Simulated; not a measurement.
Ta (bcc (W type)): measured values beside static-lattice DFT from the program (plane waves, PAW), each functional on its own relaxed cell.

Basis and source of the measured values:
- a, V: static lattice; 0 K; static lattice: zero-point anharmonic expansion removed; as given in Daniel Mejia-Rodriguez, S. B. Trickey, Physical review. B. (2018), arXiv:1807.09216
- B₀: static lattice; 0 K; corrected for temperature and zero-point phonon effects; as given in H. Levämäki, M. P. J. Punkkinen, K. Kokko et al., Physical Review B (2014), arXiv:1402.3671
- C11, C12, C44: 0 K or low temperature; 0 K; extrapolated to 0 K; zero-point effects included; as given in Rui Wang, Xiaoxiao Ma, Linfeng Zhang et al., Physical Review Materials (2022), arXiv:2209.12322

```csv
quantity,measured,LDA,PBE,PBEsol
a (Å),3.299,3.253,3.319,3.281
V (Å³/atom),17.95,17.21,18.28,17.67
B₀ (GPa),198,219,196,210
C11 (GPa),266,303,–,286
C12 (GPa),158,176,–,168
C44 (GPa),87.4,70.5,–,74.7
```

Errors where the measurement is reduced to the static lattice: a: LDA -1.4 %, PBE 0.6 %, PBEsol -0.5 %; V: LDA -4.1 %, PBE 1.8 %, PBEsol -1.6 %; B₀: LDA 10.9 %, PBE -1.1 %, PBEsol 6.1 %.

Where the basis is not the static lattice, differences also hold thermal and zero-point effects, which the calculations leave out.

All cells were relaxed under the symmetry of their starts (and spin orders); stability against distortions was not tested throughout. Rows with no word on spin ran without spin polarisation. Spin–orbit coupling is left out wherever it is not named.

Potentials: the earlier of the program's two PAW sets. The files were generated under PBE; for other functionals the program regenerates the frozen cores, and for LDA and PBEsol the local potential too.

The program is a plane-wave DFT code.
